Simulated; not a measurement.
A calculation on wurtzite CdS returned lattice constant a 4.143 Å, lattice parameter c 6.748 Å, equilibrium volume per atom 25.08 Å³/atom.

For reference: lattice constant a 4.136 Å (measured, temperature not stated, no zero-point or thermal correction; as tabulated in Biswas et al. (2022), arXiv:2106.08875); lattice parameter c 6.714 Å (measured, temperature not stated, not corrected to a static lattice; as tabulated in Biswas et al. (2022), arXiv:2106.08875).

Q: Which level of theory produced these numbers?
A. HSE06
B. PBE
C. PBE-D3(BJ)
D. r²SCAN

A: C, PBE-D3(BJ)

The others give: HSE06 4.169 Å, 6.775 Å, 25.50 Å³/atom; PBE 4.196 Å, 6.830 Å, 26.04 Å³/atom; r²SCAN 4.164 Å, 6.766 Å, 25.40 Å³/atom.

Unless a cell is named, each level is at its own relaxed cell (HSE06 25.50, PBE 26.04, PBE-D3(BJ) 25.08, r²SCAN 25.40 Å³/atom).

The program's density-functional and Hartree–Fock values are scalar-relativistic unless marked +SOC, with PAW data made under PBE.
